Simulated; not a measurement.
**NaPH₂ (triplet): one geometry, many settings at scale of all distances = 1.113**

What do other methods and options give for NaPH₂ (triplet) at this geometry, and how long do they take?

The runs use an electronic-structure code, Gaussian basis; the settings change from run to run.

40 further runs of the same task are left out: 19 for a known fault of the program, 14 that didn't finish, 7 set aside as unsound or not needed.

## (1) The geometry

The geometry derives from a PBE0/def2-TZVP stationary point (not a proven minimum). All distances are scaled together.

4 atoms, charge 0, spin multiplicity 3.

Atoms are counted from 1 here; the program's logs count them from 0.

Bond lengths: P1–H3 1.589 Å, P1–H4 1.583 Å. Angles: H3–P1–H4 92.2°.

## (2) MRCISD+Q(2,9)/6-31G

The input, in.yaml:

```yaml
crystal:
  periodic: [false, false, false]
  atoms:
    - {symbol: P, position_ang: [0.000000, 0.047956, 1.653405]}
    - {symbol: Na, position_ang: [0.000000, -0.015578, -2.453040]}
    - {symbol: H, position_ang: [0.000000, 0.391096, 3.205039]}
    - {symbol: H, position_ang: [0.000000, -1.509454, 1.936781]}
basis:
  gaussian: {orbitals: 6-31G}
magnetization: {spin_polarized: false, initial_magnetization: 2}
correlation: {method: fic_mrcisd_q, electrons: outside_noble_gas, active_space: {window: {electrons: 2, orbitals: 9}}}
scf: {lower_state_search: light}
```

Command:

```bash
$ dft run in.yaml --threads 1 --pin off --events-out ev --progress --plain --max-ram 2393MiB
```

Output, cut to the lines that bear on the results:

```text
Functional definition: HF
  name "HF"
  cite "Fock, Z. Phys. 61, 126 (1930) doi:10.1007/BF01340294"
  parent pbe
[...]
336 factors; integrals over basis functions are off by at most 2.8e-4 eV
[...]
mean field -13704.66392389 eV, -503.6371098481 hartree, gradient 9.3e-7 eV, S^2 2.000000; 0 other end points of the search recorded, 0 dependent functions left out
reference -13704.66392389 eV, -503.6371098481 hartree; 15, 13 occupied and 15, 17 virtual orbitals, 336 factors
state -13704.66694765 eV, -503.6372209691 hartree
contracted CI cycle   1: correlation 0.00000000 eV, 0.0000000000 hartree, residual 8.68e0 eV
contracted CI cycle   2: correlation -1.80695100 eV, -0.0664042243 hartree, residual 2.05e0 eV
contracted CI cycle   3: correlation -1.94581728 eV, -0.0715074662 hartree, residual 6.28e-1 eV
contracted CI cycle   4: correlation -1.95715318 eV, -0.0719240529 hartree, residual 1.69e-1 eV
contracted CI cycle   5: correlation -1.95816636 eV, -0.0719612866 hartree, residual 5.61e-2 eV
contracted CI cycle   6: correlation -1.95826787 eV, -0.0719650168 hartree, residual 1.77e-2 eV
contracted CI cycle   7: correlation -1.95827937 eV, -0.0719654394 hartree, residual 6.24e-3 eV
contracted CI cycle   8: correlation -1.95828064 eV, -0.0719654862 hartree, residual 2.13e-3 eV
contracted CI cycle   9: correlation -1.95828080 eV, -0.0719654921 hartree, residual 7.36e-4 eV
state -13704.66694765 eV, -503.6372209691 hartree; corrected -13706.75168702 eV, -503.7138337281 hartree
WARN: 5 active orbitals are nearly empty or full. The corrections depend on them more than the energy does, and are more stable in an active space without them
Total energy: -13706.75168702 eV, -503.7138337281 hartree
```

Wall time 2 s (1 thread of AMD EPYC 9B45, shared host); peak memory 0.32 GiB.

From the report: 36 determinants; active occupations 1.00, 1.00, 0.00, 0.00, 0.00, 0.00, 0.00, 0.00, 0.00. The report marks this result as in doubt.

## (3) CCSDT(Q) on UHF/6-31G

The input, in.yaml:

```yaml
crystal:
  periodic: [false, false, false]
  atoms:
    - {symbol: P, position_ang: [0.000000, 0.047956, 1.653405]}
    - {symbol: Na, position_ang: [0.000000, -0.015578, -2.453040]}
    - {symbol: H, position_ang: [0.000000, 0.391096, 3.205039]}
    - {symbol: H, position_ang: [0.000000, -1.509454, 1.936781]}
basis:
  gaussian: {orbitals: 6-31G, fitting: {mean_field: def2-universal-jkfit}}
magnetization: {spin_polarized: true, initial_magnetization: 2}
correlation: {method: ccsdt_q, electrons: valence}
```

Same command.

Output, cut to the lines that bear on the results:

```text
Functional definition: HF
  name "HF"
  cite "Fock, Z. Phys. 61, 126 (1930) doi:10.1007/BF01340294"
  parent pbe
[...]
276 factors; integrals over basis functions are off by at most 1.3e-1 eV
[...]
mean field -13704.71554154 eV, -503.6390067617 hartree, gradient 2.9e-6 eV, S^2 2.015692; 3 other end points of the search recorded, 0 dependent functions left out
determinant -13704.71554154 eV, -503.6390067617 hartree, with singles and doubles -13706.74226815 eV, -503.7134875907 hartree
determinant -13702.82025310 eV, -503.5693561963 hartree, with singles and doubles -13704.83522450 eV, -503.6434050293 hartree
determinant -13702.79511845 eV, -503.5684325149 hartree, with singles and doubles -13704.80825933 eV, -503.6424140777 hartree
determinant -13702.54800165 eV, -503.5593511401 hartree, with singles and doubles -13704.60993354 eV, -503.6351257394 hartree
6 core orbitals not correlated: weight in the atoms' cores, before any rotation towards them, 1.000 or more for the frozen orbitals, at most 0.000 for the correlated occupied ones
reference -13704.71554154 eV, -503.6390067617 hartree; 9, 7 occupied and 15, 17 virtual orbitals, 276 factors
second order -1.45904795 eV of doubles, -0.00000000 eV of singles
cycle   1  -1.81242935 eV  change   -3.5e-1 eV  update   5.7e-2
[...]
cycle  15  -2.05503811 eV  change    4.0e-7 eV  update   5.6e-7
perturbative correction -0.00154967 eV, -0.0000569494 hartree
Total energy: -13706.77212932 eV, -503.7145849687 hartree
```

It took 4.3 s on 1 thread of AMD EPYC 9B45, shared host.

From the report: ⟨S²⟩ of the determinant 2.016 (pure triplet: 2.00); correlation -2.0566 eV; T1 0.009; largest double amplitude 0.06.

## (4) BCCD(T) on UHF/STO-3G

Changes to in.yaml since step 3:

```diff
@@ -8,4 +8,5 @@
 basis:
-  gaussian: {orbitals: 6-31G, fitting: {mean_field: def2-universal-jkfit}}
+  gaussian: {orbitals: STO-3G}
 magnetization: {spin_polarized: true, initial_magnetization: 2}
-correlation: {method: ccsdt_q, electrons: valence}
+correlation: {method: bccd_t, electrons: valence}
+scf: {omitted_lower_state_checks: [cluster_reference]}
```

Launched as before.

Output, cut to the lines that bear on the results:

```text
Functional definition: HF
  name "HF"
  cite "Fock, Z. Phys. 61, 126 (1930) doi:10.1007/BF01340294"
  parent pbe
[...]
199 factors; integrals over basis functions are off by at most 4.6e-5 eV
[...]
mean field -13542.07490292 eV, -497.6620735344 hartree, gradient 2.1e-6 eV, S^2 2.020906; 3 other end points of the search recorded, 0 dependent functions left out
6 core orbitals not correlated: weight in the atoms' cores, before any rotation towards them, 1.000 or more for the frozen orbitals, at most 0.000 for the correlated occupied ones
reference -13542.07490292 eV, -497.6620735344 hartree; 9, 7 occupied and 5, 7 virtual orbitals, 199 factors
second order -2.05367099 eV of doubles, -0.00000000 eV of singles
cycle   1  -2.39999466 eV  change   -3.5e-1 eV  update   6.3e-2
[...]
cycle  11  -2.67964458 eV  change   -1.7e-6 eV  update   2.5e-6
perturbative correction -0.06077184 eV, -0.0022333240 hartree
Total energy: -13544.81531934 eV, -497.7627819803 hartree
Checks for a lower state left out: cluster_reference
```

Run time: 0.24 s. Hardware: 1 thread of AMD EPYC 9B45, shared host.

From the report: ⟨S²⟩ of the determinant 2.021 (pure triplet: 2.00); correlation -2.7404 eV; largest double amplitude 0.10.

## (5) CISD/6-31G

The input, in.yaml:

```yaml
crystal:
  periodic: [false, false, false]
  atoms:
    - {symbol: P, position_ang: [0.000000, 0.047956, 1.653405]}
    - {symbol: Na, position_ang: [0.000000, -0.015578, -2.453040]}
    - {symbol: H, position_ang: [0.000000, 0.391096, 3.205039]}
    - {symbol: H, position_ang: [0.000000, -1.509454, 1.936781]}
basis:
  gaussian: {orbitals: 6-31G}
magnetization: {spin_polarized: false, initial_magnetization: 2}
correlation: {active_space: {ras: {orbitals: [3, 2, 15], electrons: 8, max_holes: 2, max_particles: 2}, fixed_orbitals: true}}
accuracy: high
output: {forces: true}
```

The command is unchanged.

Output, cut to the lines that bear on the results:

```text
Functional definition: HF
  name "HF"
  cite "Fock, Z. Phys. 61, 126 (1930) doi:10.1007/BF01340294"
  parent pbe
[...]
606 factors; integrals over basis functions are off by at most 3.8e-9 eV
[...]
mean field -13704.66401619 eV, -503.6371132402 hartree, gradient 9.1e-9 eV, S^2 2.000000; 0 other end points of the search recorded, 0 dependent functions left out
reference -13704.66401619 eV, -503.6371132402 hartree; 15, 13 occupied and 15, 17 virtual orbitals, 606 factors
state -13706.62939042 eV, -503.7093394109 hartree
[...]
Total energy: -13706.62939042 eV, -503.7093394109 hartree
Atom 0 at     0.000000     0.047956     1.653405 Å, force    -0.000000    -1.142693     1.763712 eV/Å
Atom 1 at     0.000000    -0.015578    -2.453040 Å, force    -0.000000     0.004413    -0.007093 eV/Å
Atom 2 at     0.000000     0.391096     3.205039 Å, force     0.000000    -0.328009    -1.498402 eV/Å
Atom 3 at     0.000000    -1.509454     1.936781 Å, force    -0.000000     1.466289    -0.258217 eV/Å
Dipole moment:     0.000000    -0.014477     0.339211 e Å
```

Wall time 0.57 s (1 thread of AMD EPYC 9B45, shared host).

From the report: 10,172 determinants.

## (6) BCCD on UHF/6-31G

The input, in.yaml:

```yaml
crystal:
  periodic: [false, false, false]
  atoms:
    - {symbol: P, position_ang: [0.000000, 0.047956, 1.653405]}
    - {symbol: Na, position_ang: [0.000000, -0.015578, -2.453040]}
    - {symbol: H, position_ang: [0.000000, 0.391096, 3.205039]}
    - {symbol: H, position_ang: [0.000000, -1.509454, 1.936781]}
basis:
  gaussian: {orbitals: 6-31G}
magnetization: {spin_polarized: true, initial_magnetization: 2}
hamiltonian: {pseudopotentials: {relativity: scalar}}
correlation: {method: bccd, electrons: outside_noble_gas}
scf: {lower_state_search: off}
output: {forces: true}
```

Same command.

Output, cut to the lines that bear on the results:

```text
Functional definition: HF
  name "HF"
  cite "Fock, Z. Phys. 61, 126 (1930) doi:10.1007/BF01340294"
  parent pbe
[...]
339 factors; integrals over basis functions are off by at most 2.8e-4 eV
[...]
mean field -13729.88555272 eV, -504.5639876119 hartree, gradient 1.6e-6 eV, S^2 2.015818; 0 other end points of the search recorded, 0 dependent functions left out
10 core orbitals not correlated: weight in the atoms' cores, before any rotation towards them, 1.000 or more for the frozen orbitals, at most 0.000 for the correlated occupied ones
reference -13729.88555272 eV, -504.5639876119 hartree; 5, 3 occupied and 15, 17 virtual orbitals, 339 factors
second order -1.41955273 eV of doubles, -0.00000000 eV of singles
cycle   1  -1.77822643 eV  change   -3.6e-1 eV  update   5.6e-2
[...]
cycle  13  -1.98594835 eV  change    1.1e-6 eV  update   4.9e-7
[...]
Total energy: -13731.87150107 eV, -504.6369698675 hartree
Relativity: scalar
Atom 0 at     0.000000     0.047956     1.653405 Å, force    -0.000000    -1.074903     1.661669 eV/Å
Atom 1 at     0.000000    -0.015578    -2.453040 Å, force     0.000000     0.004373    -0.004741 eV/Å
Atom 2 at     0.000000     0.391096     3.205039 Å, force    -0.000000    -0.319531    -1.420989 eV/Å
Atom 3 at     0.000000    -1.509454     1.936781 Å, force    -0.000000     1.390060    -0.235938 eV/Å
Dipole moment:    -0.000000    -0.015202     0.334169 e Å
Checks for a lower state left out: starts, cluster_reference, orbital_swaps, neighbouring_geometries, increment
```

Run time: 0.45 s. Hardware: 1 thread of AMD EPYC 9B45, shared host.

From the report: ⟨S²⟩ of the determinant 2.016 (pure triplet: 2.00); correlation -1.9859 eV; largest double amplitude 0.06.

## (7) CCSD(T) on ROHF/6-31G

The input, in.yaml:

```yaml
crystal:
  periodic: [false, false, false]
  atoms:
    - {symbol: P, position_ang: [0.000000, 0.047956, 1.653405]}
    - {symbol: Na, position_ang: [0.000000, -0.015578, -2.453040]}
    - {symbol: H, position_ang: [0.000000, 0.391096, 3.205039]}
    - {symbol: H, position_ang: [0.000000, -1.509454, 1.936781]}
basis:
  gaussian: {orbitals: 6-31G, point_charges: [{charge: 0.50, position_ang: [3.818, -0.190, -0.353]}]}
magnetization: {spin_polarized: false, initial_magnetization: 2}
hamiltonian: {pseudopotentials: {relativity: scalar}}
correlation: {method: ccsd_t, electrons: all, diis_vectors: 2}
```

Launched as before.

Output, cut to the lines that bear on the results:

```text
Functional definition: HF
  name "HF"
  cite "Fock, Z. Phys. 61, 126 (1930) doi:10.1007/BF01340294"
  parent pbe
[...]
339 factors; integrals over basis functions are off by at most 2.8e-4 eV
[...]
mean field -13729.96880875 eV, -504.5670472145 hartree, gradient 1.1e-6 eV, S^2 2.000000; 1 other end points of the search recorded, 0 dependent functions left out
determinant -13729.96880875 eV, -504.5670472145 hartree, with singles and doubles -13732.13800594 eV, -504.6467637410 hartree
determinant -13728.15251482 eV, -504.5002996438 hartree, with singles and doubles -13730.31025399 eV, -504.5795950955 hartree
reference -13729.96880875 eV, -504.5670472145 hartree; 15, 13 occupied and 15, 17 virtual orbitals, 339 factors
second order -1.58199232 eV of doubles, -0.02293288 eV of singles
cycle   1  -2.16921838 eV  change   -2.1e-5 eV  update   5.0e-4
[...]
cycle   6  -2.16942734 eV  change   -1.2e-5 eV  update   8.4e-6
perturbative correction -0.02472425 eV, -0.0009085993 hartree
Total energy: -13732.16296034 eV, -504.6476807981 hartree
Relativity: scalar
```

It took 0.69 s on 1 thread of AMD EPYC 9B45, shared host.

From the report: correlation -2.1942 eV; T1 0.008; largest double amplitude 0.05.

## (8) CASSCF(2,6)/6-31G

The input, in.yaml:

```yaml
crystal:
  periodic: [false, false, false]
  atoms:
    - {symbol: P, position_ang: [0.000000, 0.047956, 1.653405]}
    - {symbol: Na, position_ang: [0.000000, -0.015578, -2.453040]}
    - {symbol: H, position_ang: [0.000000, 0.391096, 3.205039]}
    - {symbol: H, position_ang: [0.000000, -1.509454, 1.936781]}
basis:
  gaussian: {orbitals: 6-31G}
magnetization: {spin_polarized: false, initial_magnetization: 2}
correlation: {active_space: {window: {electrons: 2, orbitals: 6}}}
output: {forces: true}
```

The command is unchanged.

Output, cut to the lines that bear on the results:

```text
Functional definition: HF
  name "HF"
  cite "Fock, Z. Phys. 61, 126 (1930) doi:10.1007/BF01340294"
  parent pbe
[...]
336 factors; integrals over basis functions are off by at most 2.8e-4 eV
[...]
mean field -13704.66392389 eV, -503.6371098481 hartree, gradient 9.3e-7 eV, S^2 2.000000; 0 other end points of the search recorded, 0 dependent functions left out
reference -13704.66392389 eV, -503.6371098481 hartree; 15, 13 occupied and 15, 17 virtual orbitals, 336 factors
state -13704.66694765 eV, -503.6372209691 hartree
[...]
Total energy: -13704.66694765 eV, -503.6372209691 hartree
Atom 0 at     0.000000     0.047956     1.653405 Å, force     0.000000    -1.679566     2.593106 eV/Å
Atom 1 at     0.000000    -0.015578    -2.453040 Å, force     0.000000     0.004086    -0.031746 eV/Å
Atom 2 at     0.000000     0.391096     3.205039 Å, force    -0.000000    -0.412136    -2.134008 eV/Å
Atom 3 at     0.000000    -1.509454     1.936781 Å, force    -0.000000     2.087616    -0.427352 eV/Å
Dipole moment:    -0.000000    -0.006755     0.340999 e Å
```

Wall time 1.8 s (1 thread of AMD EPYC 9B45, shared host).

From the report: 36 determinants; active occupations 1.00, 1.00, 0.00, 0.00, 0.00, 0.00.

## (9) MRCISD+Q(relaxed)(6,4)/STO-3G

Changes to in.yaml since step 8:

```diff
@@ -8,5 +8,4 @@
 basis:
-  gaussian: {orbitals: 6-31G}
+  gaussian: {orbitals: STO-3G}
 magnetization: {spin_polarized: false, initial_magnetization: 2}
-correlation: {active_space: {window: {electrons: 2, orbitals: 6}}}
-output: {forces: true}
+correlation: {method: fic_mrcisd_q_relaxed, electrons: valence, active_space: {window: {electrons: 6, orbitals: 4}}}
```

Same command.

Output, cut to the lines that bear on the results:

```text
Functional definition: HF
  name "HF"
  cite "Fock, Z. Phys. 61, 126 (1930) doi:10.1007/BF01340294"
  parent pbe
[...]
199 factors; integrals over basis functions are off by at most 4.6e-5 eV
[...]
mean field -13542.01048425 eV, -497.6597061917 hartree, gradient 7.4e-6 eV, S^2 2.000000; 0 other end points of the search recorded, 0 dependent functions left out
reference -13542.01048425 eV, -497.6597061917 hartree; 15, 13 occupied and 5, 7 virtual orbitals, 199 factors
state -13542.01048425 eV, -497.6597061917 hartree
contracted CI cycle   1: correlation 0.00000000 eV, 0.0000000000 hartree, residual 1.32e1 eV
contracted CI cycle   2: correlation -2.35171223 eV, -0.0864238306 hartree, residual 3.86e0 eV
contracted CI cycle   3: correlation -2.60498749 eV, -0.0957315245 hartree, residual 9.64e-1 eV
contracted CI cycle   4: correlation -2.62932583 eV, -0.0966259422 hartree, residual 1.76e-1 eV
contracted CI cycle   5: correlation -2.63020588 eV, -0.0966582834 hartree, residual 5.30e-2 eV
contracted CI cycle   6: correlation -2.63025646 eV, -0.0966601421 hartree, residual 2.09e-2 eV
contracted CI cycle   7: correlation -2.63026305 eV, -0.0966603842 hartree, residual 4.74e-3 eV
contracted CI cycle   8: correlation -2.63026343 eV, -0.0966603981 hartree, residual 1.43e-3 eV
state -13542.01048425 eV, -497.6597061917 hartree; corrected -13544.81206020 eV, -497.7626622092 hartree
WARN: 2 active orbitals are nearly empty or full. The corrections depend on them more than the energy does, and are more stable in an active space without them
Total energy: -13544.81206020 eV, -497.7626622092 hartree
```

Run time: 0.3 s. Hardware: 1 thread of AMD EPYC 9B45, shared host.

From the report: 6 determinants; active occupations 2.00, 2.00, 1.00, 1.00. The report marks this result as in doubt.

## (10) CCSDT on ROHF/6-31G

Changes to in.yaml since step 9:

```diff
@@ -8,4 +8,7 @@
 basis:
-  gaussian: {orbitals: STO-3G}
+  gaussian: {orbitals: 6-31G}
 magnetization: {spin_polarized: false, initial_magnetization: 2}
-correlation: {method: fic_mrcisd_q_relaxed, electrons: valence, active_space: {window: {electrons: 6, orbitals: 4}}}
+hamiltonian: {pseudopotentials: {relativity: none}}
+correlation: {method: ccsdt, electrons: all}
+accuracy: high
+scf: {omitted_lower_state_checks: [cluster_reference]}
```

The command is unchanged.

Output, cut to the lines that bear on the results:

```text
Functional definition: HF
  name "HF"
  cite "Fock, Z. Phys. 61, 126 (1930) doi:10.1007/BF01340294"
  parent pbe
[...]
606 factors; integrals over basis functions are off by at most 3.8e-9 eV
[...]
mean field -13704.66401619 eV, -503.6371132402 hartree, gradient 9.1e-9 eV, S^2 2.000000; 0 other end points of the search recorded, 0 dependent functions left out
reference -13704.66401619 eV, -503.6371132402 hartree; 15, 13 occupied and 15, 17 virtual orbitals, 606 factors
second order -1.57896315 eV of doubles, -0.02326831 eV of singles
cycle   1  -1.95488407 eV  change   -3.5e-1 eV  update   5.8e-2
[...]
cycle  25  -2.19554954 eV  change   8.9e-10 eV  update  7.2e-10
Total energy: -13706.85956574 eV, -503.7177981977 hartree
Checks for a lower state left out: cluster_reference
```

Wall time 14 s (1 thread of AMD EPYC 9B45, shared host); peak memory 0.5 GiB.

From the report: correlation -2.1955 eV; T1 0.008; largest double amplitude 0.06.

## (11) All runs side by side

Where basis and cores are those of an earlier FCI/6-31G run (-13706.7285 eV), and the state is the same kind, the miss against it is given. † marks a result that the program doubts.

| level | correlated | functions | energy (eV) | from FCI (meV) | time |
| --- | --- | --- | --- | --- | --- |
| MRCISD+Q(2,9)/6-31G † | outside noble gas | 30 | -13706.7517 | -23.2 | 2 s |
| CCSDT(Q) on UHF/6-31G | valence | 30 | -13706.7721 |  | 4.3 s |
| BCCD(T) on UHF/STO-3G | valence | 20 | -13544.8153 |  | 0.24 s |
| CISD/6-31G | outside noble gas | 30 | -13706.6294 | 99.1 | 0.57 s |
| BCCD on UHF/6-31G (relativity set) | outside noble gas | 30 | -13731.8715 |  | 0.45 s |
| CCSD(T) on ROHF/6-31G (beside a point charge, relativity set) | all | 30 | -13732.1630 |  | 0.69 s |
| CASSCF(2,6)/6-31G |  | 30 | -13704.6669 | 2061.6 | 1.8 s |
| MRCISD+Q(relaxed)(6,4)/STO-3G † | valence | 20 | -13544.8121 |  | 0.3 s |
| CCSDT on ROHF/6-31G | all | 30 | -13706.8596 |  | 14 s |

## (12) Results

| quantity | value |
| --- | --- |
| runs | 9 |
| quickest | BCCD(T) on UHF/STO-3G, 0.24 s |
| slowest | CCSDT on ROHF/6-31G, 14 s |

**Reading.** Total energies in different bases, with other cores or another treatment of relativity can't be set against each other. CCSDT on ROHF/6-31G took 58 times as long as BCCD(T) on UHF/STO-3G; the jobs differ in more than the method. Among the correlated runs with a miss given, it spans -23 to +99 meV. Hartree-Fock, CASSCF and CASCI lack dynamic correlation by design.
